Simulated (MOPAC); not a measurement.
Job for MOPAC: PM6 on S2, 2S+1 = 3, a point of a bond scan (R = 5.140 Å).

```
PM6 1SCF PRECISE CHARGE=0 UHF MS=1 THREADS=1
S2

S     -0.00000000 1    -0.00000000 1    -0.95183732 1
S      0.00000000 1     0.00000000 1     4.18808421 1
```

Program output:

```
*******************************************************************************
 **                                                                           **
 **                              MOPAC v23.2.5                                **
 **                                                                           **
 *******************************************************************************
 ** MOPAC's Digital Object Identifier: https://doi.org/10.5281/zenodo.6511958 **
 **                                                                           **
 ** Please cite the open-source release paper for use of this MOPAC version:  **
 ** J. E. Moussa and J. J. P. Stewart (2026)                                  **
 ** MOPAC: An open-source semiempirical molecular orbital program             **
 ** J. Open Source Softw., 11(119), 8025, https://doi.org/10.21105/joss.08025 **
 *******************************************************************************

                              PM6 CALCULATION RESULTS

 *******************************************************************************
 *  PM6        - The PM6 Hamiltonian to be used
 *  UHF        - UNRESTRICTED HARTREE-FOCK CALCULATION
 *
 *
 *
 *                 CHARGE ON SYSTEM = 0
 *
 *
 *
 *  MS=        - IN MECI, MAGNETIC COMPONENT OF SPIN =  1.0
 *  PRECISE    - TIGHTER CRITERIA TO BE USED
 *  1SCF       - DO 1 SCF AND THEN STOP
 *  THREADS=1  - MULTI-THREADING NOT USED
 *  T=         - A TIME OF 172800.0 SECONDS REQUESTED
 *  DUMP=N     - RESTART FILE WRITTEN EVERY 7200.0 SECONDS REQUESTED
 *******************************************************************************
PM6 1SCF PRECISE CHARGE=0 UHF MS=1 THREADS=1
 S2

   ATOM   CHEMICAL          X               Y               Z
  NUMBER   SYMBOL      (ANGSTROMS)     (ANGSTROMS)     (ANGSTROMS)

     1       S         -0.00000000  *  -0.00000000  *  -0.95183732  *
     2       S          0.00000000  *   0.00000000  *   4.18808421  *



          CARTESIAN COORDINATES

    NO.       ATOM           X           Y           Z

     1         S         -0.0000     -0.0000     -0.9518
     2         S          0.0000      0.0000      4.1881

 General Reference for PM6:
 "Optimization of Parameters for Semiempirical Methods V: Modification of NDDO Approximations
 and Application to 70 Elements", J. J. P. Stewart, J. Mol. Mod., 13, 1173-1213 (2007)
 URL: https://link.springer.com/article/10.1007/s00894-007-0233-4

           Empirical Formula: S2  =     2 atoms



      MOLECULAR POINT GROUP   :   D*h


          UHF CALCULATION, NO. OF ALPHA ELECTRONS =    7
                           NO. OF BETA  ELECTRONS =    5

 -------------------------------------------------------------------------------
 PM6 1SCF PRECISE CHARGE=0 UHF MS=1 THREADS=1
 S2



     1SCF WAS SPECIFIED, SO BFGS WAS NOT USED
     SCF FIELD WAS ACHIEVED


                              PM6 CALCULATION
                                                       MOPAC v23.2.5 Linux




          FINAL HEAT OF FORMATION =        125.73107 KCAL/MOL =     526.05882 KJ/MOL


          COSMO AREA              =        115.85 SQUARE ANGSTROMS
          COSMO VOLUME            =         90.10 CUBIC ANGSTROMS

          IONIZATION POTENTIAL    =          8.497694 EV
          ALPHA SOMO LUMO (EV)    =         -8.819 -1.079
          BETA  SOMO LUMO (EV)    =         -8.498 -0.886
          NO. OF ALPHA ELECTRONS  =          7
          NO. OF BETA  ELECTRONS  =          5
          MOLECULAR WEIGHT        =         64.1200         POINT GROUP:  D*h

          MOLECULAR DIMENSIONS (Angstroms)

            Atom       Atom       Distance
            S     2    S     1     5.13992
            S     2    S     1     0.00000
            S     1    S     2     0.00000


          SCF CALCULATIONS        =          1





   ATOM   CHEMICAL          X               Y               Z
  NUMBER   SYMBOL      (ANGSTROMS)     (ANGSTROMS)     (ANGSTROMS)

     1       S         -0.00000000  *  -0.00000000  *  -0.95183732  *
     2       S          0.00000000  *   0.00000000  *   4.18808421  *

                             CARTESIAN COORDINATES

   1    S       -0.000000000    -0.000000000    -0.951837320
   2    S        0.000000000     0.000000000     4.188084210


           Empirical Formula: S2  =     2 atoms



      MOLECULAR POINT GROUP   :   D*h


          ALPHA EIGENVALUES
 -31.13265 -26.11747  -9.46951  -9.25497  -9.24837  -9.03460  -8.81872  -1.07919
  18.88805  18.90270  19.28706  19.30412  19.30543  19.38707  20.55498  20.63653
  22.21157  22.28780


           BETA EIGENVALUES
 -21.12531 -16.11977 -10.12745 -10.01976  -8.49769  -0.88588  -0.76482  -0.45676
  -0.34037  -0.33451  17.39333  17.47309  17.95305  18.05074  18.09738  18.09873
  19.82507  19.97295


              NET ATOMIC CHARGES AND DIPOLE CONTRIBUTIONS

  ATOM NO.   TYPE          CHARGE      No. of ELECS.   s-Pop       p-Pop       d-Pop
    1          S           0.000000        6.0000     1.99999     3.00239     0.99762
    2          S          -0.000000        6.0000     2.00000     3.00038     0.99962
 DIPOLE           X         Y         Z       TOTAL
 POINT-CHG.     0.000     0.000    -0.000     0.000
 HYBRID         0.000     0.000     0.070     0.070
 SUM            0.000     0.000     0.070     0.070


          ATOMIC ORBITAL ELECTRON POPULATIONS

     Atom    s        px        py        pz      x^2-y^2     xz        z^2       yz        xy
    1  S   1.99999   1.00001   1.00238   1.00000   0.00000   0.00473   0.00001   0.99288   0.00000
    2  S   2.00000   1.00038   1.00000   1.00000   0.00000   0.99930   0.00000   0.00032   0.00000


                    (SZ)    =    1.000000
                    (S**2)  =    4.997226


          ATOMIC ORBITAL SPIN POPULATIONS

    Atom   Total    s     px     py     pz   x^2-y^2  xz     z^2    yz     xy
         Atomic
    1  S  0.0000 -0.000  1.000  0.998 -1.000  0.000 -0.005  0.000 -0.993  0.000
    2  S  2.0000  0.000  1.000  1.000  1.000  0.000 -0.999  0.000 -0.000  0.000

 **********************
 *                    *
 * JOB ENDED NORMALLY *
 *                    *
 **********************




 == MOPAC DONE ==
```

The run finished. Its determinant has ⟨S²⟩ = 5.00, a mixture of spin states.

Cost: about 0.06 core-seconds (a rough figure).
